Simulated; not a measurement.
SiC (wurtzite, P6_3mc) is relaxed with PBE (plane waves, PAW). What lattice parameters of the conventional cell result?

a = 3.092 Å, c = 5.074 Å.

Give the free coordinates with the occupied sites.

In one choice of origin and axes:

```csv
atom,site,symmetry,x,y,z
Si,2b,3m.,0.6667,0.3333,0.0005
C,2b,3m.,0.3333,0.6667,0.1247
```

Is it a metal or does it have a gap at this level?

A gap of 2.31 eV, indirect.

Measured, for comparison: gap (eV) 3.33 [temperature not stated; as given in Daiki Deguchi, Kazunori Sato, Hiori Kino et al., Japanese Journal of Applied Physics (2016), arXiv:1512.06930] against 2.31; a (Å) 3.076 [room temperature; as given in Beate Paulus, Fa-Jian Shi, Hermann Stoll, Journal of Physics Condensed Matter (1997), arXiv:cond-mat/9701136] against 3.092; c (Å) 5.048 [room temperature; as given in Beate Paulus, Fa-Jian Shi, Hermann Stoll, Journal of Physics Condensed Matter (1997), arXiv:cond-mat/9701136] against 5.074. The calculation is for a static lattice.

The PBE relaxation kept the symmetry of its start; phonons on a q-mesh show no instability.

Potentials: the later of the program's two PAW sets.
